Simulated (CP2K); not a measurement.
# PBE0/cc-pVDZ run of C3H6 (propene)

What is the vertical singlet–triplet gap of C3H6 (propene) at PBE0/cc-pVDZ? 

Program for the calculation: CP2K 2026.2.

**What was measured.**

NIST CCCBDB quotes, for the gas: dipole moment 0.36 D.

How close the calculation comes is told below.

### 1 Starting point

C3H6: 9 atoms, total charge 0, spin state singlet. SMILES: `C=CC`. The coordinates come from a PBE0-D4/def2-TZVP relaxation.

Bond lengths: C1–C2 1.325 Å, C2–C3 1.490 Å, C1–H4 1.086 Å, C1–H5 1.084 Å, C2–H6 1.088 Å, C3–H7 1.095 Å, C3–H8 1.095 Å, C3–H9 1.092 Å. Some angles: C1–C2–C3 125.1°, C1–C2–H6 118.7°, C3–C2–H6 116.2°, C2–C1–H4 121.4°, C2–C1–H5 121.6°, C2–C3–H7 111.0°, C2–C3–H8 111.0°, C2–C3–H9 111.5°, H4–C1–H5 117.0°, H7–C3–H8 106.6°.

### 2 A single-point energy at PBE0/cc-pVDZ

The input, molecule.xyz:

```xyz
9

C     -1.129400     0.554100    -0.580200
C      0.157600     0.266300    -0.447400
C      0.744900    -0.543600     0.656400
H     -1.864800     0.202700     0.137400
H     -1.495500     1.149800    -1.408200
H      0.857000     0.641500    -1.192300
H      1.261600    -1.425300     0.264300
H      1.490400     0.033400     1.212800
H     -0.021900    -0.879100     1.357300
```

The input, run.inp:

```
&global
 project_name run
 run_type ENERGY
 print_level MEDIUM
&end global

&force_eval
 method QUICKSTEP
 &dft
  basis_set_file_name ./cc_pvdz.basis
  potential_file_name POTENTIAL
  &qs
   method GAPW
   eps_default 1.0E-10
  &end qs
  &mgrid
   cutoff 280
   rel_cutoff 50
   ngrids 4
  &end mgrid
  &poisson
   periodic NONE
   poisson_solver MULTIPOLE
  &end poisson
  # SCF settings
  &scf
   scf_guess ATOMIC
   eps_scf 1.0E-06
   max_scf 50
   &ot
    minimizer DIIS
    preconditioner FULL_SINGLE_INVERSE
   &end ot
   &outer_scf
    eps_scf 1.0E-06
    max_scf 5
   &end outer_scf
  &end scf
  &xc
   &xc_functional
    &hyb_gga_xc_pbeh
    &end hyb_gga_xc_pbeh
   &end xc_functional
   # exact exchange
   &hf
    fraction 0.25
    &screening
     eps_schwarz 1.0E-10
    &end screening
    &memory
     max_memory 1050
    &end memory
   &end hf
  &end xc
  &print
   &moments
    periodic F
    reference COM
    max_moment 1
   &end moments
   &mo_cubes
    nlumo 5
    nhomo -1
    write_cube F
   &end mo_cubes
   &lowdin ON
   &end lowdin
   &hirshfeld OFF
   &end hirshfeld
  &end print
 &end dft
 # structure
 &subsys
  # box in angstrom
  &cell
   abc 10.4 9.6 9.8
   periodic NONE
  &end cell
  &topology
   coord_file_name molecule.xyz
   coord_file_format XYZ
   &center_coordinates
   &end center_coordinates
  &end topology
  &kind C
   basis_set cc-pVDZ
   potential ALL
   lebedev_grid 194
   radial_grid 100
  &end kind
  &kind H
   basis_set cc-pVDZ
   potential ALL
   lebedev_grid 194
   radial_grid 100
  &end kind
 &end subsys
&end force_eval
```

Started as:

```console
$ OMP_NUM_THREADS=1 cp2k.psmp run.inp > run.out
```

What it wrote:

```text
CP2K| version string:                                       CP2K version 2026.2
[...]
 GLOBAL| Method name                                                        CP2K
[...]
 GLOBAL| Run type                                                         ENERGY
[...]
 DFT| Spin restricted Kohn-Sham (RKS) calculation                            RKS
 DFT| Multiplicity                                                             1
[...]
 DFT| Charge                                                                   0
[...]
 FUNCTIONAL| HYB_GGA_XC_PBEH:
[...]
 QS| Method:                                                                GAPW
[...]
 QS| Density cutoff [a.u.]:                                                140.0
[...]
 QS| Relative density cutoff [a.u.]:                                        25.0
[...]
                             - Atoms:                                          9
[...]
                             - Spherical basis functions:                     72
[...]
 Number of electrons:                                                         24
[...]
     1 OT DIIS     0.80E-01    2.5     0.57492130      -107.3370660082 -1.07E+02
[...]
    11 OT DIIS     0.80E-01    0.9     0.00000093      -117.7580886285 -2.68E-11
  *** SCF run converged in    11 steps ***
[...]
  Overlap energy of the core charge distribution:               0.00001096533014
  Self energy of the core charge distribution:                -95.80108361036999
  Core Hamiltonian energy:                                    -19.01066214250639
  Hartree energy:                                              39.01901762961038
  Exchange-correlation energy:                                 -5.88104771521707
  Hartree-Fock Exchange energy:                                -4.41466524624877
[...]
                     Mulliken Population Analysis
 #  Atom  Element  Kind  Atomic population                           Net charge
       1     C        1          6.025950                             -0.025950
       2     C        1          6.165706                             -0.165706
       3     C        1          6.037912                             -0.037912
       4     H        2          0.971951                              0.028049
       5     H        2          0.962925                              0.037075
       6     H        2          0.987392                              0.012608
       7     H        2          0.943687                              0.056313
       8     H        2          0.944093                              0.055907
       9     H        2          0.960385                              0.039615
 # Total charge                             24.000000                  0.000000
[...]
  Dipole moment [Debye]
    X=  0.3587294E+00 Y= -0.1573222E+00 Z=  0.1533323E+00  Total=      0.4206517
[...]
 HOMO - LUMO gap [eV] :    8.012450
 ENERGY| Total FORCE_EVAL ( QS ) energy [hartree]           -117.758088628491436
[...]
```

Wall time 59 s (1 thread of Arm Neoverse V2, shared host); peak memory 0.57 GiB.

### 3 The triplet

molecule.xyz is that of step 2.

The input, molecule.inp:

```
&GLOBAL
   PROJECT molecule
   RUN_TYPE ENERGY
   PRINT_LEVEL MEDIUM
&END GLOBAL

&FORCE_EVAL
   METHOD QS
   &DFT
      BASIS_SET_FILE_NAME ./cc_pvdz.basis
      POTENTIAL_FILE_NAME POTENTIAL
      CHARGE 0
      MULTIPLICITY 3
      UKS T
      &QS
         METHOD GAPW
         EPS_DEFAULT 1.0E-10
      &END QS
      &MGRID
         CUTOFF 280
         REL_CUTOFF 50
         NGRIDS 4
      &END MGRID
      &POISSON
         PERIODIC NONE
         POISSON_SOLVER MULTIPOLE
      &END POISSON
      &SCF
         SCF_GUESS ATOMIC
         EPS_SCF 1.0E-06
         MAX_SCF 50
         &OT ON
            MINIMIZER DIIS
            PRECONDITIONER FULL_ALL
         &END OT
         &OUTER_SCF
            EPS_SCF 1.0E-06
            MAX_SCF 10
         &END OUTER_SCF
      &END SCF
      # exchange and correlation
      &XC
         &XC_FUNCTIONAL
            &HYB_GGA_XC_PBEH
            &END HYB_GGA_XC_PBEH
         &END XC_FUNCTIONAL
         &HF
            FRACTION 0.25
            &SCREENING
               EPS_SCHWARZ 1.0E-10
               SCREEN_ON_INITIAL_P F
            &END SCREENING
            &INTERACTION_POTENTIAL
               POTENTIAL_TYPE COULOMB
            &END INTERACTION_POTENTIAL
            &MEMORY
               MAX_MEMORY 1050
            &END MEMORY
         &END HF
      &END XC
      # extra output
      &PRINT
         &MOMENTS
            PERIODIC F
            REFERENCE COM
            MAX_MOMENT 1
         &END MOMENTS
         &MO_CUBES
            NLUMO 3
            NHOMO -1
            WRITE_CUBE F
         &END MO_CUBES
         &LOWDIN ON
         &END LOWDIN
         &HIRSHFELD OFF
         &END HIRSHFELD
         &MO_MOLDEN ON
            NDIGITS 8
            NLUMO 3
         &END MO_MOLDEN
      &END PRINT
   &END DFT
   &SUBSYS
      # box in angstrom
      &CELL
         ABC [angstrom] 10.4 9.6 9.8
         PERIODIC NONE
      &END CELL
      &TOPOLOGY
         COORD_FILE_NAME molecule.xyz
         COORD_FILE_FORMAT XYZ
         &CENTER_COORDINATES
         &END CENTER_COORDINATES
      &END TOPOLOGY
      &KIND C
         BASIS_SET cc-pVDZ
         POTENTIAL ALL
         LEBEDEV_GRID 194
         RADIAL_GRID 100
      &END KIND
      &KIND H
         BASIS_SET cc-pVDZ
         POTENTIAL ALL
         LEBEDEV_GRID 194
         RADIAL_GRID 100
      &END KIND
   &END SUBSYS
&END FORCE_EVAL
```

Started as:

```console
$ OMP_NUM_THREADS=1 cp2k.psmp molecule.inp > molecule.out
```

What it wrote:

```text
CP2K| version string:                                       CP2K version 2026.2
[...]
 GLOBAL| Method name                                                        CP2K
[...]
 GLOBAL| Run type                                                         ENERGY
[...]
 DFT| Spin unrestricted (spin-polarized) Kohn-Sham calculation               UKS
 DFT| Multiplicity                                                             3
[...]
 DFT| Charge                                                                   0
[...]
 FUNCTIONAL| HYB_GGA_XC_PBEH:
[...]
 QS| Method:                                                                GAPW
[...]
 QS| Density cutoff [a.u.]:                                                140.0
[...]
 QS| Relative density cutoff [a.u.]:                                        25.0
[...]
                             - Atoms:                                          9
[...]
                             - Spherical basis functions:                     72
[...]
 Number of electrons:                                                         13
[...]
     1 OT DIIS     0.15E+00    3.0     0.24797609      -104.6771277053 -1.05E+02
[...]
     9 OT DIIS     0.15E+00    1.6     0.00000045      -117.5962961292 -4.79E-10
  *** SCF run converged in     9 steps ***
[...]
  Overlap energy of the core charge distribution:               0.00001096533014
  Self energy of the core charge distribution:                -95.80108361036999
  Core Hamiltonian energy:                                    -18.69371107330866
  Hartree energy:                                              38.88778547214550
  Exchange-correlation energy:                                 -5.92320719678482
  Hartree-Fock Exchange energy:                                -4.43999454639601
[...]
                     Mulliken Population Analysis
 #  Atom  Element  Kind  Atomic population (alpha,beta) Net charge  Spin moment
       1     C        1         3.556294     2.460275    -0.016569     1.096019
       2     C        1         3.604738     2.580120    -0.184858     1.024619
       3     C        1         2.982196     3.059628    -0.041824    -0.077432
       4     H        2         0.458962     0.506946     0.034091    -0.047984
       5     H        2         0.454365     0.502965     0.042669    -0.048600
       6     H        2         0.470121     0.519396     0.010483    -0.049276
       7     H        2         0.495599     0.444405     0.059996     0.051194
       8     H        2         0.495815     0.444635     0.059550     0.051181
       9     H        2         0.481909     0.481630     0.036462     0.000279
 # Total charge and spin       13.000000    11.000000     0.000000     2.000000
[...]
  Dipole moment [Debye]
    X=  0.2493638E+00 Y= -0.1250190E+00 Z=  0.1284444E+00  Total=      0.3070994
[...]
 HOMO - LUMO gap [eV] :    5.905120
 ENERGY| Total FORCE_EVAL ( QS ) energy [hartree]           -117.596296129231618
[...]
```

Wall time 98 s (1 thread of Arm Neoverse V2, shared host); peak memory 0.68 GiB.

### 4 Results

Level: PBE0/cc-pVDZ.

| quantity | value |
| --- | --- |
| singlet: total energy | -117.75809 Eh |
| singlet: dipole moment | 0.42 D |
| singlet: HOMO energy | -7.23 eV |
| singlet: LUMO energy | 0.78 eV |
| singlet: HOMO–LUMO gap | 8.01 eV |
| triplet: total energy | -117.59630 Eh |
| triplet: dipole moment | 0.31 D |
| triplet: HOMO energy (highest over α and β) | -2.83 eV |
| triplet: ⟨S²⟩ | 2.008 |
| vertical energy of the triplet above the singlet | 4.403 eV |

**Reading.** At this shape the triplet lies 4.40 eV (425 kJ/mol) above the singlet. At PBE0/cc-pVDZ: The measured dipole moment is 0.36 D (NIST CCCBDB); the computed value is 0.06 D (17 %) too high.
